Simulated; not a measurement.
# PH (triplet): correlated methods under varied settings at distance P1–H2 = 1.428 Å

What do other methods and options give for PH (triplet) at this geometry, and how long do they take?

The runs use an electronic-structure code, Gaussian basis; the settings change from run to run.

19 further runs of the same task are left out: 1 for a known fault of the program, 16 that didn't finish, 2 set aside as unsound or not needed.

## (1) The system

The geometry derives from a PBE0/def2-TZVP stationary point (not a proven minimum). One bond is set to the value named and the two fragments are kept rigid.

2 atoms, charge 0, spin multiplicity 3.

Atoms are counted from 1 here; the program's logs count them from 0.

Bond lengths: P1–H2 1.428 Å.

Geometry (Å):

```
P     0.0000    0.0000    0.0000
H     0.0000    0.0000    1.4282
```

## (2) CCSD(T) on UHF/def2-TZVP

Contents of in.yaml:

```yaml
crystal:
  periodic: [false, false, false]
  atoms:
    - {symbol: P, position_ang: [0.000000, 0.000000, 0.000000]}
    - {symbol: H, position_ang: [0.000000, 0.000000, 1.428200]}
basis:
  gaussian: {orbitals: def2-TZVP}
magnetization: {spin_polarized: true, initial_magnetization: 2}
correlation: {method: ccsd_t, electrons: outside_noble_gas}
```

Launch:

```
$ dft run in.yaml --threads 1 --pin off --events-out ev --progress --plain --max-ram 2393MiB
```

The log of the run:

```text
Functional definition: HF
  name "HF"
  cite "Fock, Z. Phys. 61, 126 (1930) doi:10.1007/BF01340294"
  parent pbe
  exchange = exact_x
  correlation = 0
260 factors; integrals over basis functions are off by at most 1.1e-3 eV
mean field evaluation 1: about -9286.6012 eV, gradient 5.7e0 eV
mean field evaluation 2: about -9286.6093 eV, gradient 5.7e0 eV
mean field evaluation 4: about -9287.0199 eV, gradient 6.6e-1 eV
mean field evaluation 8: about -9287.0287 eV, gradient 4.8e-3 eV
mean field evaluation 16: about -9287.0144 eV, gradient 2.5e-1 eV
mean field -9287.02869645 eV, -341.2920096204 hartree, gradient 6.8e-6 eV, S^2 2.028270; 0 other end points of the search recorded, 0 dependent functions left out
5 core orbitals not correlated: weight in the atoms' cores, before any rotation towards them, 1.000 or more for the frozen orbitals, at most 0.000 for the correlated occupied ones
reference -9287.02869645 eV, -341.2920096204 hartree; 4, 2 occupied and 34, 36 virtual orbitals, 260 factors
second order -2.75480727 eV of doubles, -0.00000000 eV of singles
cycle   1  -3.23511747 eV  change   -4.8e-1 eV  update   5.5e-2
cycle   2  -3.42088837 eV  change   -1.9e-1 eV  update   2.2e-2
cycle   3  -3.43390964 eV  change   -1.3e-2 eV  update   6.8e-3
cycle   4  -3.43438007 eV  change   -4.7e-4 eV  update   1.8e-3
cycle   5  -3.43404505 eV  change    3.4e-4 eV  update   7.0e-4
cycle   6  -3.43411493 eV  change   -7.0e-5 eV  update   2.4e-4
cycle   7  -3.43419637 eV  change   -8.1e-5 eV  update   7.3e-5
cycle   8  -3.43416325 eV  change    3.3e-5 eV  update   2.7e-5
cycle   9  -3.43416374 eV  change   -4.9e-7 eV  update   9.1e-6
cycle  10  -3.43416662 eV  change   -2.9e-6 eV  update   2.7e-6
perturbative correction -0.11674469 eV, -0.0042902881 hartree
Total energy: -9290.57960776 eV, -341.4225032042 hartree
```

Run time: 1.4 s. Hardware: 1 thread of Intel Xeon at 2.50GHz, shared host.

From the report: ⟨S²⟩ of the determinant 2.028 (pure triplet: 2.00); correlation -3.5509 eV; T1 0.018; largest double amplitude 0.05.

## (3) CCSD on ROHF/aug-cc-pVDZ

Contents of in.yaml:

```yaml
crystal:
  periodic: [false, false, false]
  atoms:
    - {symbol: P, position_ang: [0.000000, 0.000000, 0.000000]}
    - {symbol: H, position_ang: [0.000000, 0.000000, 1.428200]}
basis:
  gaussian: {orbitals: aug-cc-pVDZ}
magnetization: {spin_polarized: false, initial_magnetization: 2}
correlation: {method: ccsd, electrons: all}
scf: {omitted_lower_state_checks: [cluster_reference]}
```

Launched as before.

The log of the run, shortened:

```text
Functional definition: HF
  name "HF"
  cite "Fock, Z. Phys. 61, 126 (1930) doi:10.1007/BF01340294"
  parent pbe
[...]
365 factors; integrals over basis functions are off by at most 1.1e-3 eV
[...]
mean field -9286.74359595 eV, -341.2815323701 hartree, gradient 1.6e-6 eV, S^2 2.000000; 0 other end points of the search recorded, 0 dependent functions left out
reference -9286.74359595 eV, -341.2815323701 hartree; 9, 7 occupied and 27, 29 virtual orbitals, 365 factors
second order -2.65824427 eV of doubles, -0.09490125 eV of singles
cycle   1  -3.20140620 eV  change   -4.5e-1 eV  update   4.9e-2
[...]
cycle   8  -3.34988985 eV  change    3.7e-6 eV  update   1.8e-5
Total energy: -9290.09348580 eV, -341.4046385515 hartree
Checks for a lower state left out: cluster_reference
```

Run time: 1.3 s. Hardware: 1 thread of Intel Xeon at 2.50GHz, shared host.

From the report: correlation -3.3499 eV; T1 0.013; largest double amplitude 0.06.

## (4) CCSD(T)/6-31G

Contents of in.yaml:

```yaml
crystal:
  periodic: [false, false, false]
  atoms:
    - {symbol: P, position_ang: [0.000000, 0.000000, 0.000000]}
    - {symbol: H, position_ang: [0.000000, 0.000000, 1.428200]}
basis:
  gaussian: {orbitals: 6-31G}
magnetization: {spin_polarized: false, initial_magnetization: 2}
hamiltonian: {xc: {name: r2SCAN}}
correlation: {method: ccsd_t, electrons: valence}
scf: {lower_state_search: off}
output: {forces: true}
```

Launched as before.

The log of the run, shortened:

```text
Functional definition: r2SCAN
  name "r2SCAN"
  cite "Furness, Kaplan, Ning, Perdew & Sun, J. Phys. Chem. Lett. 11, 8208 (2020) doi:10.1021/acs.jpclett.0c02405"
  cite "Furness, Kaplan, Ning, Perdew & Sun, J. Phys. Chem. Lett. 11, 9248 (2020) doi:10.1021/acs.jpclett.0c03077"
  parent r2scan
[...]
172 factors; integrals over basis functions are off by at most 2.5e-4 eV
[...]
mean field -9301.22298837 eV, -341.8136402274 hartree, gradient 1.3e-6 eV, S^2 2.000000; 0 other end points of the search recorded, 0 dependent functions left out
5 core orbitals not correlated: weight in the atoms' cores, before any rotation towards them, 1.000 or more for the frozen orbitals, at most 0.000 for the correlated occupied ones
reference -9285.56541628 eV, -341.2382350659 hartree; 4, 2 occupied and 6, 8 virtual orbitals, 172 factors
second order -0.82379524 eV of doubles, -0.07214996 eV of singles
cycle   1  -1.11428432 eV  change   -2.2e-1 eV  update   3.9e-2
[...]
cycle   9  -1.21338951 eV  change   -5.2e-6 eV  update   2.3e-6
perturbative correction -0.00681884 eV, -0.0002505879 hartree
[...]
Total energy: -9286.78562463 eV, -341.2830768958 hartree
Atom 0 at     0.000000     0.000000     0.000000 Å, force     0.000000     0.000000    -0.959938 eV/Å
Atom 1 at     0.000000     0.000000     1.428200 Å, force    -0.000000     0.000000     0.959938 eV/Å
Dipole moment:    -0.000000    -0.000000     0.189639 e Å
Checks for a lower state left out: starts, cluster_reference, orbital_swaps, neighbouring_geometries, increment
```

Wall time 2.4 s (1 thread of Intel Xeon at 2.50GHz, shared host).

From the report: correlation -1.2202 eV; T1 0.020; largest double amplitude 0.09. The orbitals are Kohn-Sham ones, so correlation energy and T1 don't compare with those on Hartree-Fock orbitals.

## (5) MRCISD+Q(relaxed)(4,5)/6-31++G**

Contents of in.yaml:

```yaml
crystal:
  periodic: [false, false, false]
  atoms:
    - {symbol: P, position_ang: [0.000000, 0.000000, 0.000000]}
    - {symbol: H, position_ang: [0.000000, 0.000000, 1.428200]}
basis:
  gaussian: {orbitals: "6-31++G**"}
magnetization: {spin_polarized: false, initial_magnetization: 2}
correlation: {method: fic_mrcisd_q_relaxed, electrons: valence, active_space: {window: {electrons: 4, orbitals: 5}, states: [{multiplicity: 3, weights: [1, 0.5]}, {multiplicity: 5, weights: [1]}], root: 1}}
accuracy: high
```

Same command.

The log of the run, shortened:

```text
Functional definition: HF
  name "HF"
  cite "Fock, Z. Phys. 61, 126 (1930) doi:10.1007/BF01340294"
  parent pbe
[...]
440 factors; integrals over basis functions are off by at most 4.1e-9 eV
[...]
mean field -9286.21237410 eV, -341.2620103274 hartree, gradient 1.2e-8 eV, S^2 2.000000; 0 other end points of the search recorded, 0 dependent functions left out
reference -9286.21237410 eV, -341.2620103274 hartree; 9, 7 occupied and 20, 22 virtual orbitals, 440 factors
state -9286.51315063 eV, -341.2730636610 hartree
state -9282.41031637 eV, -341.1222872831 hartree
contracted CI cycle   1: correlation 0.00000000 eV, 0.0000000000 hartree, residual 1.19e1 eV
contracted CI cycle   2: correlation -2.36413606 eV, -0.0868803978 hartree, residual 1.97e0 eV
contracted CI cycle   3: correlation -2.43961022 eV, -0.0896540220 hartree, residual 5.92e-1 eV
[...]
contracted CI cycle   8: correlation -2.27160388 eV, -0.0834799030 hartree, residual 5.89e-3 eV
contracted CI cycle   9: correlation -2.27160494 eV, -0.0834799419 hartree, residual 2.18e-3 eV
contracted CI cycle  10: correlation -2.27160510 eV, -0.0834799476 hartree, residual 7.84e-4 eV
contracted CI cycle  11: correlation -2.27160512 eV, -0.0834799483 hartree, residual 2.49e-4 eV
contracted CI cycle  12: correlation -2.27160512 eV, -0.0834799484 hartree, residual 7.64e-5 eV
contracted CI cycle  13: correlation -2.27160512 eV, -0.0834799484 hartree, residual 2.35e-5 eV
contracted CI cycle  14: correlation -2.27160512 eV, -0.0834799484 hartree, residual 7.67e-6 eV
contracted CI cycle  15: correlation -2.27160512 eV, -0.0834799484 hartree, residual 2.81e-6 eV
contracted CI cycle  16: correlation -2.27160512 eV, -0.0834799484 hartree, residual 8.47e-7 eV
state -9279.96087478 eV, -341.0322719648 hartree; corrected -9282.38907011 eV, -341.1215064974 hartree
Total energy: -9285.17166610 eV, -341.2237650137 hartree
```

It took 5 s on 1 thread of Intel Xeon at 2.50GHz, shared host.

From the report: 52 determinants; active occupations (of the averaged states) 1.39, 1.20, 1.00, 0.41, 0.00.

## (6) CISDT/def2-SVPD

Contents of in.yaml:

```yaml
crystal:
  periodic: [false, false, false]
  atoms:
    - {symbol: P, position_ang: [0.000000, 0.000000, 0.000000]}
    - {symbol: H, position_ang: [0.000000, 0.000000, 1.428200]}
basis:
  gaussian: {orbitals: def2-SVPD}
magnetization: {spin_polarized: false, initial_magnetization: 2}
correlation: {active_space: {ras: {orbitals: [2, 2, 23], electrons: 6, max_holes: 3, max_particles: 3}, fixed_orbitals: true}}
output: {forces: true}
```

The command is unchanged.

The log of the run:

```text
Functional definition: HF
  name "HF"
  cite "Fock, Z. Phys. 61, 126 (1930) doi:10.1007/BF01340294"
  parent pbe
  exchange = exact_x
  correlation = 0
296 factors; integrals over basis functions are off by at most 1.3e-3 eV
mean field evaluation 1: about -9283.4933 eV, gradient 5.9e0 eV
mean field evaluation 2: about -9283.4933 eV, gradient 5.9e0 eV
mean field evaluation 4: about -9283.7442 eV, gradient 4.4e-1 eV
mean field evaluation 8: about -9283.7458 eV, gradient 7.0e-5 eV
mean field -9283.74580936 eV, -341.1713657451 hartree, gradient 7.7e-7 eV, S^2 2.000000; 0 other end points of the search recorded, 0 dependent functions left out
reference -9283.74580936 eV, -341.1713657451 hartree; 9, 7 occupied and 23, 25 virtual orbitals, 296 factors
state -9286.96436539 eV, -341.2896454975 hartree
the calculation of the forces begins
Total energy: -9286.96436539 eV, -341.2896454975 hartree
Atom 0 at     0.000000     0.000000     0.000000 Å, force     0.000000     0.000000    -0.150175 eV/Å
Atom 1 at     0.000000     0.000000     1.428200 Å, force    -0.000000    -0.000000     0.150175 eV/Å
Dipole moment:     0.000000     0.000000     0.080004 e Å
```

It took 4.9 s on 1 thread of Intel Xeon at 2.50GHz, shared host.

From the report: 74,666 determinants.

## (7) MRCISD+Q(relaxed)(2,8)/6-31G

Contents of in.yaml:

```yaml
crystal:
  periodic: [false, false, false]
  atoms:
    - {symbol: P, position_ang: [0.000000, 0.000000, 0.000000]}
    - {symbol: H, position_ang: [0.000000, 0.000000, 1.428200]}
basis:
  gaussian: {orbitals: 6-31G}
magnetization: {spin_polarized: false, initial_magnetization: 2}
correlation: {method: fic_mrcisd_q_relaxed, electrons: all, active_space: {window: {electrons: 2, orbitals: 8}, states: [{multiplicity: 3, weights: [1, 1, 0.5]}]}}
```

Launched as before.

The log of the run, shortened:

```text
Functional definition: HF
  name "HF"
  cite "Fock, Z. Phys. 61, 126 (1930) doi:10.1007/BF01340294"
  parent pbe
[...]
281 factors; integrals over basis functions are off by at most 3.4e-8 eV
[...]
mean field -9285.62961781 eV, -341.2405944286 hartree, gradient 4.0e-7 eV, S^2 2.000000; 0 other end points of the search recorded, 0 dependent functions left out
reference -9285.62961781 eV, -341.2405944286 hartree; 9, 7 occupied and 6, 8 virtual orbitals, 281 factors
state -9285.55016601 eV, -341.2376746290 hartree
state -9278.31467736 eV, -340.9717753254 hartree
state -9278.31427122 eV, -340.9717604002 hartree
contracted CI cycle   1: correlation 0.00000000 eV, 0.0000000000 hartree, residual 8.63e0 eV
contracted CI cycle   2: correlation -1.23437450 eV, -0.0453624261 hartree, residual 2.52e0 eV
contracted CI cycle   3: correlation -1.31523241 eV, -0.0483338997 hartree, residual 6.02e-1 eV
[...]
contracted CI cycle  16: correlation -1.30448978 eV, -0.0479391154 hartree, residual 1.27e-2 eV
contracted CI cycle  17: correlation -1.30449449 eV, -0.0479392884 hartree, residual 6.58e-3 eV
contracted CI cycle  18: correlation -1.30449838 eV, -0.0479394311 hartree, residual 1.34e-2 eV
contracted CI cycle  19: correlation -1.30449230 eV, -0.0479392077 hartree, residual 7.66e-3 eV
contracted CI cycle  20: correlation -1.30449374 eV, -0.0479392608 hartree, residual 3.49e-3 eV
contracted CI cycle  21: correlation -1.30449403 eV, -0.0479392712 hartree, residual 1.61e-3 eV
contracted CI cycle  22: correlation -1.30449412 eV, -0.0479392746 hartree, residual 1.21e-3 eV
contracted CI cycle  23: correlation -1.30449385 eV, -0.0479392649 hartree, residual 4.11e-3 eV
contracted CI cycle  24: correlation -1.30449403 eV, -0.0479392715 hartree, residual 7.58e-4 eV
state -9278.31427122 eV, -340.9717604002 hartree; corrected -9279.70150141 eV, -341.0227401692 hartree
Total energy: -9282.59059226 eV, -341.1289122997 hartree
```

It took 10 s on 1 thread of Intel Xeon at 2.50GHz, shared host.

From the report: 32 determinants; active occupations (of the averaged states) 0.80, 0.60, 0.60, 0.00, 0.00, 0.00, 0.00, 0.00.

## (8) All runs side by side

```csv
level,correlated,functions,energy (eV),time
CCSD(T) on UHF/def2-TZVP,outside noble gas,43,-9290.5796,1.4 s
CCSD on ROHF/aug-cc-pVDZ,all,36,-9290.0935,1.3 s
CCSD(T)/6-31G (on r2SCAN orbitals),valence,15,-9286.7856,2.4 s
"MRCISD+Q(relaxed)(4,5)/6-31++G** (excited root 1 of an average)",valence,29,-9285.1717,5 s
CISDT/def2-SVPD,outside noble gas,32,-9286.9644,4.9 s
"MRCISD+Q(relaxed)(2,8)/6-31G (mean of several states)",all,15,-9282.5906,10 s
```

## (9) Results

| quantity | value |
| --- | --- |
| runs | 6 |
| quickest | CCSD on ROHF/aug-cc-pVDZ, 1.3 s |
| slowest | MRCISD+Q(relaxed)(2,8)/6-31G (mean of several states), 10 s |

In words: Total energies in different bases, with other cores or another treatment of relativity can't be set against each other. MRCISD+Q(relaxed)(2,8)/6-31G (mean of several states) took 8 times as long as CCSD on ROHF/aug-cc-pVDZ; the jobs differ in more than the method.
